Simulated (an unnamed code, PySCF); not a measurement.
System: CH₂O₂ (charge 0, singlet). SMILES: O=CO
Geometry from a B3LYP-D3(BJ)/def2-TZVP (unnamed code) optimisation:
```xyz
5

O     -1.0316    -0.4355    -0.0191
C      0.0042     0.4206     0.0039
O      1.1586     0.1057     0.0179
H     -0.6697    -1.3375    -0.0221
H     -0.3712     1.4518     0.0079
```

PBE beside other levels, property by property. Valence correlation only, unless marked. UHF or UKS for open shells. The radical O=[C]O keeps the acid's conformer, with the hydroxyl H on the side of the C=O oxygen (cis-HOCO); the trans radical is more stable, so the C-H bond enthalpy to it would be lower. No spin-orbit coupling. Non-relativistic. Basis-set limits of correlation are two-point, X^-3; Hartree-Fock from the larger set. [CCSD(T)-MP2]/basis is that difference in the basis named. Rows marked 298 K are enthalpies with B3LYP-D3(BJ) harmonic zero-point and thermal terms from PySCF. Enthalpies of formation rest on the atoms' values in the G2/97 table (older ones for B and Si), with no core term in the frozen-core levels. Vertical energies are electronic, to the SCF solution reached for that spin. Anions need diffuse functions, of which def2-TZVPD holds fewer than the aug- sets. The coupled-cluster column (unnamed code) is a level with limits of its own: (a) RI-MP2/CBS(aug-cc-pVTZ,aug-cc-pVQZ)+[CCSD(T)-MP2]/aug-cc-pVTZ; (b) CCSD(T)/CBS(cc-pVTZ,cc-pVQZ).

| property | r2SCAN-D4/def2-TZVPD (unnamed code + dftd4) | CAM-B3LYP/def2-TZVPD (unnamed code) | RI-MP2/CBS(aug-cc-pVTZ,aug-cc-pVQZ) (unnamed code) | coupled cluster | measured |
|---|---|---|---|---|---|
| C-H bond dissociation enthalpy, 298 K, to O=[C]O + H atom (kcal/mol) | 95.4 | 98.2 | 100.1 | 100.7 (a) | - |
| vertical ionisation energy to the doublet (eV) | 11.26 | 11.53 | 12.05 | 11.65 (a) | - |
| C-O bond dissociation enthalpy, 298 K, to [OH] (HO) + [CH]=O (kcal/mol) | 106.9 | 106.8 | 117.2 | 109.8 (b) | - |
| deprotonation enthalpy (C-H bond), 298 K, to O=[C-]O + H+ (kcal/mol) | 380.1 | 377.3 | 378.2 | 378.5 (a) | - |
| vertical triplet-singlet gap (eV) | 5.16 | 5.25 | 6.04 | 5.62 (a) | - |
| enthalpy of formation at 298 K by atomisation (kcal/mol) | -92.1 | -90.5 | -109.7 | -89.8 (b) | -90.5 |

Measured values: G2/97 table in ASE (Curtiss et al.); they hold spin-orbit effects, and any other conformers, which all levels lack, and core correlation, which the frozen-core levels lack. This is an older compilation, not checked against later work.

Q: What does PBE/def2-TZVPD (unnamed code) give for each property, and on which side of the measured value, or else of coupled cluster, does it fall?

A: 
- C-H bond dissociation enthalpy, 298 K, to O=[C]O + H atom: PBE lies 6.0 kcal/mol below coupled cluster; PBE gives 94.7 kcal/mol.
- vertical ionisation energy to the doublet: PBE lies 0.34 eV below coupled cluster; PBE gives 11.31 eV.
- C-O bond dissociation enthalpy, 298 K, to [OH] (HO) + [CH]=O: PBE lies 1.5 kcal/mol above coupled cluster; PBE gives 111.3 kcal/mol.
- deprotonation enthalpy (C-H bond), 298 K, to O=[C-]O + H+: PBE lies 3.0 kcal/mol below coupled cluster; PBE gives 375.5 kcal/mol.
- vertical triplet-singlet gap: PBE lies 0.30 eV below coupled cluster; PBE gives 5.32 eV.
- enthalpy of formation at 298 K by atomisation: PBE lies 20.1 kcal/mol below the measured value; PBE gives -110.6 kcal/mol.
